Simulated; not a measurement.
System: rock-salt BaSe. Method: r²SCAN (plane waves, PAW).

Run with plane-wave cutoff 560 eV, 10×10×10 k mesh, Fermi–Dirac smearing 0.01 eV, scalar-relativistic PAW data made under PBE.

A third-order Birch–Murnaghan fit to the energies gives V0 = 36.712 Å³/atom, B0 = 38.7 GPa, B′ = 4.4.

| V (Å³/atom) | P (GPa) |
|---|---|
| 34.509 | ___ |
| 35.243 | ___ |
| 35.977 | 0.817 |
| 36.712 | 0.001 |
| 37.446 | -0.732 |
| 38.180 | ___ |
| 38.914 | ___ |

**Question.** Estimate the withheld pressures from this fit; the answers are the runs' own values.

**Answer.** 
- 34.509, P (GPa): 2.744
- 35.243, P (GPa): 1.728
- 38.180, P (GPa): -1.390
- 38.914, P (GPa): -1.980

The formula P = (3/2) B0 (x^(7/3) − x^(5/3)) [1 + (3/4)(B′ − 4)(x^(2/3) − 1)] with x = V0/V meets the computed pressures within 0.01 GPa when these rounded values are put in.

Measured, for comparison: equilibrium volume per atom 35.85 Å³/atom (room temperature, not corrected to a static lattice; as tabulated in Lucero et al. (2012), arXiv:1111.4515). Computed (rounded) less measured: equilibrium volume per atom +2.4 %.

Spin–orbit coupling is not included.
